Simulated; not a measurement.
Results of r²SCAN+SOC (plane waves, PAW) for cubic perovskite BaTiO3 (cubic high-temperature phase).

Settings: plane-wave cutoff 560 eV, 8×8×8 k mesh, Fermi–Dirac smearing 0.01 eV, PAW data made under PBE.

Computed points:

```json
[
 {"V (Å³/atom)": "11.978", "E − E_lowest (meV/atom)": "28.95", "P (GPa)": "12.83"},
 {"V (Å³/atom)": "12.233", "E − E_lowest (meV/atom)": "12.39", "P (GPa)": "8.08"},
 {"V (Å³/atom)": "12.488", "E − E_lowest (meV/atom)": "2.98", "P (GPa)": "3.82"},
 {"V (Å³/atom)": "12.743", "E − E_lowest (meV/atom)": "0.00", "P (GPa)": "0.00"},
 {"V (Å³/atom)": "12.997", "E − E_lowest (meV/atom)": "2.77", "P (GPa)": "-3.42"},
 {"V (Å³/atom)": "13.252", "E − E_lowest (meV/atom)": "10.70", "P (GPa)": "-6.49"},
 {"V (Å³/atom)": "13.507", "E − E_lowest (meV/atom)": "23.25", "P (GPa)": "-9.24"}
]
```

Q: Estimate the bulk modulus and its pressure derivative from these points.

A: V0 = 12.743 Å³/atom, B0 = 181 GPa, B′ = 4.5 (fit to the energies at full precision).

Measured, for comparison: bulk modulus 162 GPa (temperature not stated, no zero-point or thermal correction, sources range from 162 to 173; as tabulated in Matsushita et al. (2011), arXiv:1104.2769). Computed less measured: bulk modulus +12 % (+4.6 % to +12 % over the range).

Note: the relaxation could not lower the start's symmetry, so the cell can be a saddle point above a distorted one.

Computed values are for the static lattice.

Cost on a shared machine: around 12 core-minutes (rough).
